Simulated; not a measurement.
1T (CdI2-type) HfSe2, treated with LDA (plane waves, PAW).

Numerical settings: plane-wave cutoff 520 eV, 12×12×6 k mesh (along the axes of the cell as run), Fermi–Dirac smearing 0.01 eV, scalar-relativistic PAW data made under PBE.

Properties against volume:

Shape and atoms are relaxed at each volume.

| V (Å³/atom) | P (GPa) | smallest gap on the k mesh (eV) | c (Å) | a (Å) |
|---|---|---|---|---|
| 22.328 | 1.54 | 0.000 | 5.853 | 3.635 |
| 22.793 | 0.70 | 0.000 | 5.920 | 3.652 |
| 23.258 | 0.01 | 0.030 | 5.994 | 3.666 |
| 23.723 | -0.57 | 0.113 | 6.072 | 3.679 |
| 24.188 | -1.01 | 0.159 | 6.157 | 3.689 |

Measured, for comparison: band gap 1.1 eV (temperature not stated, not corrected to a static lattice; as tabulated in Das et al. (2018), arXiv:1807.05623).

Spin–orbit coupling is not included; it can close a gap this small.
